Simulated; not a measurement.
ZnF₂ (rutile, space group No. 136) is relaxed with DFT-PBE with PAW potentials. What lattice parameters of the conventional cell result?

a = 4.801 Å, c = 3.175 Å.

Give the free coordinates with the occupied sites.

In one choice of origin and axes:

| atom | site | symmetry | x | y | z |
|---|---|---|---|---|---|
| Zn | 2a | m.mm | 0.0000 | 0.0000 | 0.0000 |
| F | 4f | m.2m | 0.3044 | 0.3044 | 0.0000 |

Is it a metal or does it have a gap at this level?

A gap of 3.52 eV.

Measured, for comparison: gap (eV) 7.50 [temperature not stated; as given in Dominik Kurzydłowski, Anna Oleksiak, Sharad Babu Pillai et al., Inorganic Chemistry (2020), arXiv:1912.01850] against 3.52; a (Å) 4.704 [room temperature; as given in Dominik Kurzydłowski, Anna Oleksiak, Sharad Babu Pillai et al., Inorganic Chemistry (2020), arXiv:1912.01850] against 4.801; c (Å) 3.134 [room temperature; as given in Dominik Kurzydłowski, Anna Oleksiak, Sharad Babu Pillai et al., Inorganic Chemistry (2020), arXiv:1912.01850] against 3.175. The calculation is for a static lattice.

Space group P4_2/mnm (rutile). Symmetry was held in the PBE relaxation.

Potentials: the later of the program's two PAW sets.
